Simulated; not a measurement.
# (HBe-mu-OH)2 (Be2H4O2): one molecule under many settings

How do the results and run time of (HBe-mu-OH)2 (Be2H4O2) respond when the settings are drawn wide?

The runs use an electronic-structure code, Gaussian basis; the settings change from run to run.

### 1 The geometry

The structure was relaxed beforehand with r2SCAN-D4 in a triple-zeta def2 set.

8 atoms, charge 0, spin multiplicity 1.

Atoms are counted from 1 here; the program's logs count them from 0.

Bond lengths: Be1–H2 1.349 Å, Be1–O3 1.580 Å, Be1–O6 1.580 Å, O3–Be4 1.580 Å, O3–H7 0.953 Å, Be4–H5 1.349 Å, Be4–O6 1.580 Å, O6–H8 0.953 Å. Angles: H2–Be1–O3 135.3°, H2–Be1–O6 135.2°, O3–Be1–O6 89.5°, Be1–O3–Be4 90.5°, Be1–O3–H7 134.8°, Be4–O3–H7 134.7°, O3–Be4–H5 135.2°, O3–Be4–O6 89.5°, H5–Be4–O6 135.3°, Be1–O6–Be4 90.5°, Be1–O6–H8 134.7°, Be4–O6–H8 134.8°.

### 2 PBE/def2-mTZVP

Options: charge +1, multiplicity 2, atoms shaken by 0.03 Å, the search for lower states set to light.

Input file in.yaml:

```yaml
crystal:
  periodic: [false, false, false]
  atoms:
    - {symbol: Be, position_ang: [-0.812774, 0.430727, 0.641836]}
    - {symbol: H, position_ang: [-1.727677, 1.106596, 1.297014]}
    - {symbol: O, position_ang: [-0.540139, 0.256618, -0.981964]}
    - {symbol: Be, position_ang: [0.869388, -0.510469, -0.603709]}
    - {symbol: H, position_ang: [1.715965, -1.069546, -1.360989]}
    - {symbol: O, position_ang: [0.591823, -0.194265, 0.908725]}
    - {symbol: H, position_ang: [-1.101136, 0.379709, -1.726258]}
    - {symbol: H, position_ang: [1.003250, -0.345603, 1.665732]}
basis:
  gaussian: {orbitals: def2-mTZVP}
total_charge: 1
magnetization: {spin_polarized: true, initial_magnetization: 1}
hamiltonian: {xc: {name: PBE}}
scf: {lower_state_search: light}
output: {forces: true}
```

Launch:

```
$ dft run in.yaml --threads 4 --pin off --events-out ev --progress --plain --max-ram 3916MiB
```

Standard output:

```text
Functional definition: PBE
  name "PBE"
  cite "Perdew, Burke & Ernzerhof, Phys. Rev. Lett. 77, 3865 (1996) doi:10.1103/PhysRevLett.77.3865"
  parent pbe
  parameter kappa = 0.804
  parameter beta = 0.06672455060314922
  exchange = pbe_x(kappa = kappa, mu = beta*pi^2/3)
  correlation = pbe_c(beta = beta)
724 factors; their error is unknown
mean field evaluation 1: about -4923.0680 eV, gradient 9.2e1 eV
mean field evaluation 2: about -4756.1719 eV, gradient 1.9e2 eV
mean field evaluation 4: about -4945.0884 eV, gradient 2.6e1 eV
mean field evaluation 8: about -4950.5588 eV, gradient 4.8e0 eV
mean field evaluation 16: about -4950.8259 eV, gradient 2.7e-5 eV
mean field evaluation 32: about -4950.2938 eV, gradient 1.0e0 eV
mean field -4950.82589438 eV, -181.9394958282 hartree, gradient 2.0e-5 eV, S^2 0.753140; 4 other end points of the search recorded, 0 dependent functions left out
the calculation of the forces begins
reference -4950.82594872 eV, -181.9394978250 hartree; 14, 13 occupied and 68, 69 virtual orbitals, 724 factors
Total energy: -4950.82594872 eV, -181.9394978250 hartree
Atom 0 at    -0.812774     0.430727     0.641836 Å, force     1.908101    -1.023285    -2.275055 eV/Å
Atom 1 at    -1.727677     1.106596     1.297014 Å, force    -1.274428     0.845673     0.836597 eV/Å
Atom 2 at    -0.540139     0.256618    -0.981964 Å, force     1.127626    -0.435457     2.227706 eV/Å
Atom 3 at     0.869388    -0.510469    -0.603709 Å, force    -2.842476     1.889146     1.547079 eV/Å
Atom 4 at     1.715965    -1.069546    -1.360989 Å, force     1.653368    -1.121942    -1.496626 eV/Å
Atom 5 at     0.591823    -0.194265     0.908725 Å, force    -2.978849     0.955138    -5.152470 eV/Å
Atom 6 at    -1.101136     0.379709    -1.726258 Å, force    -0.984829     0.170692    -1.576674 eV/Å
Atom 7 at     1.003250    -0.345603     1.665732 Å, force     3.391487    -1.279965     5.889443 eV/Å
Dipole moment:    -0.061564    -0.076530     0.103715 e Å
```

Run time: 1.9 s. Hardware: 4 threads of Arm Neoverse V2, shared host.

Largest force 6.916 eV/Å, ⟨S²⟩ 0.753.

### 3 CAM-B3LYP/def2-SVPD

This run has D3(BJ) dispersion.

Input file in.yaml:

```yaml
crystal:
  periodic: [false, false, false]
  atoms:
    - {symbol: Be, position_ang: [-0.801683, 0.496610, 0.607491]}
    - {symbol: H, position_ang: [-1.770388, 1.083555, 1.339874]}
    - {symbol: O, position_ang: [-0.567824, 0.222482, -0.930641]}
    - {symbol: Be, position_ang: [0.802809, -0.494573, -0.607782]}
    - {symbol: H, position_ang: [1.762194, -1.099041, -1.338171]}
    - {symbol: O, position_ang: [0.576134, -0.207108, 0.928963]}
    - {symbol: H, position_ang: [-1.062785, 0.395608, -1.726157]}
    - {symbol: H, position_ang: [1.061552, -0.397524, 1.726413]}
basis:
  gaussian: {orbitals: def2-SVPD}
hamiltonian: {xc: {name: CAM-B3LYP}, dispersion: d3bj}
scf: {omitted_lower_state_checks: [starts]}
output: {forces: true}
```

The command is unchanged.

Standard output:

```text
Functional definition: CAM-B3LYP
  name "CAM-B3LYP"
  cite "Yanai, Tew & Handy, Chem. Phys. Lett. 393, 51 (2004) doi:10.1016/j.cplett.2004.06.011"
  cite "Iikura, Tsuneda, Yanai & Hirao, J. Chem. Phys. 115, 3540 (2001) doi:10.1063/1.1383587"
  cite "Becke, Phys. Rev. A 38, 3098 (1988) doi:10.1103/PhysRevA.38.3098"
  cite "Lee, Yang & Parr, Phys. Rev. B 37, 785 (1988) doi:10.1103/PhysRevB.37.785"
  cite "Vosko, Wilk & Nusair, Can. J. Phys. 58, 1200 (1980) doi:10.1139/p80-159"
  parameter alpha = 0.19
  parameter beta = 0.46
  parameter omega = 0.33/bohr
  parameter ac = 0.81
  # Exact exchange under (alpha + beta erf(omega r))/r, Becke's under what is left of 1/r.
  exchange = (1 - alpha - beta)*b88_x + beta*b88_x_sr(omega) + alpha*exact_x + beta*exact_x_lr(omega)
  correlation = (1 - ac)*vwn5_c + ac*lyp_c
these checks for a lower state are left out or cut short: starts
1066 factors; integrals over basis functions are off by at most 9.7e-4 eV
447 factors; integrals over basis functions are off by at most 5.7e-6 eV
mean field evaluation 1: about -4953.6716 eV, gradient 6.6e1 eV
mean field evaluation 2: about -4948.5511 eV, gradient 8.6e1 eV
mean field evaluation 4: about -4961.0903 eV, gradient 3.4e-1 eV
mean field evaluation 8: about -4961.0979 eV, gradient 1.3e-2 eV
mean field -4961.09792000 eV, -182.3169858072 hartree, gradient 1.3e-5 eV, S^2 0.000000; 0 other end points of the search recorded, 0 dependent functions left out
the calculation of the forces begins
reference -4961.09806545 eV, -182.3169911524 hartree; 14, 14 occupied and 88, 88 virtual orbitals, 1066 factors
Total energy: -4961.19484932 eV, -182.3205478939 hartree
Atom 0 at    -0.801683     0.496610     0.607491 Å, force    -0.432938     0.282177     0.334914 eV/Å
Atom 1 at    -1.770388     1.083555     1.339874 Å, force     0.137801    -0.086806    -0.105916 eV/Å
Atom 2 at    -0.567824     0.222482    -0.930641 Å, force    -0.099435     0.018745    -0.153299 eV/Å
Atom 3 at     0.802809    -0.494573    -0.607782 Å, force     0.444639    -0.260880    -0.337047 eV/Å
Atom 4 at     1.762194    -1.099041    -1.338171 Å, force    -0.139220     0.084606     0.105762 eV/Å
Atom 5 at     0.576134    -0.207108     0.928963 Å, force     0.085139    -0.044811     0.157004 eV/Å
Atom 6 at    -1.062785     0.395608    -1.726157 Å, force    -0.085357     0.037513    -0.141288 eV/Å
Atom 7 at     1.061552    -0.397524     1.726413 Å, force     0.089370    -0.030544     0.139870 eV/Å
Dipole moment:    -0.000845    -0.001377     0.000147 e Å
Checks for a lower state left out: starts
```

Wall time 1 s (4 threads of Arm Neoverse V2, shared host).

Largest force 0.616 eV/Å, dipole 0.01 D.

### 4 r2SCAN0/def2-SVPD

Options: coordinates scaled by 1.25, the search for lower states set to off.

Input file in.yaml:

```yaml
crystal:
  periodic: [false, false, false]
  atoms:
    - {symbol: Be, position_ang: [-1.002104, 0.620763, 0.759364]}
    - {symbol: H, position_ang: [-2.212984, 1.354444, 1.674843]}
    - {symbol: O, position_ang: [-0.709780, 0.278103, -1.163301]}
    - {symbol: Be, position_ang: [1.003511, -0.618217, -0.759727]}
    - {symbol: H, position_ang: [2.202743, -1.373801, -1.672714]}
    - {symbol: O, position_ang: [0.720167, -0.258884, 1.161203]}
    - {symbol: H, position_ang: [-1.328481, 0.494510, -2.157696]}
    - {symbol: H, position_ang: [1.326940, -0.496905, 2.158016]}
basis:
  gaussian: {orbitals: def2-SVPD}
hamiltonian: {xc: {name: r2SCAN0}}
scf: {lower_state_search: off}
output: {forces: true}
```

Same command.

Standard output:

```text
Functional definition: r2SCAN0
  name "r2SCAN0"
  cite "Bursch, Neugebauer, Ehlert & Grimme, J. Chem. Phys. 156, 134105 (2022) doi:10.1063/5.0086040"
  cite "Furness, Kaplan, Ning, Perdew & Sun, J. Phys. Chem. Lett. 11, 8208 (2020) doi:10.1021/acs.jpclett.0c02405"
  cite "Furness, Kaplan, Ning, Perdew & Sun, J. Phys. Chem. Lett. 11, 9248 (2020) doi:10.1021/acs.jpclett.0c03077"
  parent r2scan
  parameter a = 0.25
  parameter k0 = 0.174
  parameter k1 = 0.065
  parameter a1 = 4.9479
  exchange = (1 - a)*r2scan_x(k0 = k0, k1 = k1, a1 = a1) + a*exact_x
  correlation = r2scan_c
these checks for a lower state are left out or cut short: stability, starts, cluster_reference, orbital_swaps, neighbouring_geometries, increment
1070 factors; integrals over basis functions are off by at most 6.8e-4 eV
mean field evaluation 1: about -4945.3638 eV, gradient 6.6e1 eV
mean field evaluation 2: about -4920.0494 eV, gradient 1.3e2 eV
mean field evaluation 4: about -4953.5306 eV, gradient 9.6e-1 eV
mean field evaluation 8: about -4953.5453 eV, gradient 6.9e-2 eV
mean field evaluation 16: about -4953.5453 eV, gradient 1.5e-6 eV
mean field -4953.54531523 eV, -182.0394327013 hartree, gradient 1.4e-6 eV, S^2 0.000000; 0 other end points of the search recorded, 0 dependent functions left out
the calculation of the forces begins
reference -4953.54533316 eV, -182.0394333601 hartree; 14, 14 occupied and 88, 88 virtual orbitals, 1070 factors
Total energy: -4953.54533316 eV, -182.0394333601 hartree
Atom 0 at    -1.002104     0.620763     0.759364 Å, force     0.395667    -0.245653    -0.298991 eV/Å
Atom 1 at    -2.212984     1.354444     1.674843 Å, force     1.982998    -1.201602    -1.499705 eV/Å
Atom 2 at    -0.709780     0.278103    -1.163301 Å, force    -1.021721     0.291157    -1.592624 eV/Å
Atom 3 at     1.003511    -0.618217    -0.759727 Å, force    -0.396263     0.243208     0.299815 eV/Å
Atom 4 at     2.202743    -1.373801    -1.672714 Å, force    -1.964072     1.237496     1.495474 eV/Å
Atom 5 at     0.720167    -0.258884     1.161203 Å, force     0.948733    -0.422891     1.607394 eV/Å
Atom 6 at    -1.328481     0.494510    -2.157696 Å, force     3.377734    -1.194562     5.440745 eV/Å
Atom 7 at     1.326940    -0.496905     2.158016 Å, force    -3.323076     1.292847    -5.452107 eV/Å
Dipole moment:    -0.001838    -0.003242     0.000324 e Å
Checks for a lower state left out: stability, starts, cluster_reference, orbital_swaps, neighbouring_geometries, increment
```

Wall time 1.1 s (4 threads of Arm Neoverse V2, shared host).

Largest force 6.515 eV/Å, dipole 0.02 D.

### 5 revPBE0/6-31G*

Input file in.yaml:

```yaml
crystal:
  periodic: [false, false, false]
  atoms:
    - {symbol: Be, position_ang: [-0.801683, 0.496610, 0.607491]}
    - {symbol: H, position_ang: [-1.770388, 1.083555, 1.339874]}
    - {symbol: O, position_ang: [-0.567824, 0.222482, -0.930641]}
    - {symbol: Be, position_ang: [0.802809, -0.494573, -0.607782]}
    - {symbol: H, position_ang: [1.762194, -1.099041, -1.338171]}
    - {symbol: O, position_ang: [0.576134, -0.207108, 0.928963]}
    - {symbol: H, position_ang: [-1.062785, 0.395608, -1.726157]}
    - {symbol: H, position_ang: [1.061552, -0.397524, 1.726413]}
basis:
  gaussian: {orbitals: "6-31G*"}
hamiltonian: {xc: {name: revPBE0}}
scf: {omitted_lower_state_checks: [starts]}
output: {forces: true}
```

The command is unchanged.

Standard output:

```text
Functional definition: revPBE0
  name "revPBE0"
  cite "Zhang & Yang, Phys. Rev. Lett. 80, 890 (1998) doi:10.1103/PhysRevLett.80.890"
  cite "Adamo & Barone, J. Chem. Phys. 110, 6158 (1999) doi:10.1063/1.478522"
  cite "Perdew, Burke & Ernzerhof, Phys. Rev. Lett. 77, 3865 (1996) doi:10.1103/PhysRevLett.77.3865"
  parameter a = 0.25
  parameter kappa = 1.245
  parameter beta = 0.06672455060314922
  exchange = (1 - a)*pbe_x(kappa = kappa, mu = beta*pi^2/3) + a*exact_x
  correlation = pbe_c(beta = beta)
these checks for a lower state are left out or cut short: starts
656 factors; integrals over basis functions are off by at most 7.1e-4 eV
mean field evaluation 1: about -4957.8177 eV, gradient 5.9e1 eV
mean field evaluation 2: about -4952.0205 eV, gradient 8.2e1 eV
mean field evaluation 4: about -4963.5978 eV, gradient 4.3e-1 eV
mean field evaluation 8: about -4963.5919 eV, gradient 1.4e-2 eV
mean field -4963.59191258 eV, -182.4086383439 hartree, gradient 5.1e-5 eV, S^2 0.000000; 0 other end points of the search recorded, 0 dependent functions left out
the calculation of the forces begins
reference -4963.59194292 eV, -182.4086394588 hartree; 14, 14 occupied and 54, 54 virtual orbitals, 656 factors
Total energy: -4963.59194292 eV, -182.4086394588 hartree
Atom 0 at    -0.801683     0.496610     0.607491 Å, force    -0.132843     0.086962     0.105257 eV/Å
Atom 1 at    -1.770388     1.083555     1.339874 Å, force    -0.052368     0.029830     0.038191 eV/Å
Atom 2 at    -0.567824     0.222482    -0.930641 Å, force     0.017072    -0.006848     0.022057 eV/Å
Atom 3 at     0.802809    -0.494573    -0.607782 Å, force     0.136589    -0.080360    -0.105921 eV/Å
Atom 4 at     1.762194    -1.099041    -1.338171 Å, force     0.050267    -0.033362    -0.038143 eV/Å
Atom 5 at     0.576134    -0.207108     0.928963 Å, force    -0.016833     0.007590    -0.021218 eV/Å
Atom 6 at    -1.062785     0.395608    -1.726157 Å, force    -0.099096     0.035051    -0.157904 eV/Å
Atom 7 at     1.061552    -0.397524     1.726413 Å, force     0.097213    -0.038863     0.157681 eV/Å
Dipole moment:    -0.001418    -0.002438     0.000261 e Å
Checks for a lower state left out: starts
```

Run time: 0.5 s. Hardware: 4 threads of Arm Neoverse V2, shared host.

Largest force 0.191 eV/Å, dipole 0.01 D.

### 6 The runs in one table

```csv
level,charge,multiplicity,geometry,functions,energy (eV),time
PBE/def2-mTZVP,1,2,shaken,82,-4950.826,1.9 s
CAM-B3LYP/def2-SVPD,0,1,relaxed,102,-4961.195,1 s
r2SCAN0/def2-SVPD,0,1,scaled,102,-4953.545,1.1 s
revPBE0/6-31G*,0,1,relaxed,68,-4963.592,0.5 s
```

### 7 Summary of results

| quantity | value |
| --- | --- |
| runs | 4 |
| quickest | revPBE0/6-31G*, 0.5 s |
| slowest | PBE/def2-mTZVP, 1.9 s |
| spread of total energies, same state and geometry | 2.4 eV |
| dipole, same state and geometry | 0.01 to 0.01 D |

Run time spans a factor of 4, from revPBE0/6-31G* to PBE/def2-mTZVP. The jobs differ in tasks and options as well as level. The totals spread over 2 eV; they can't be compared across methods or bases. At the r2SCAN-D4/def2-TZVP geometry and in the same state, the sound runs without point charges leave forces up to 0.62 eV/Å (CAM-B3LYP/def2-SVPD), against 6.5 eV/Å where the atoms were moved.
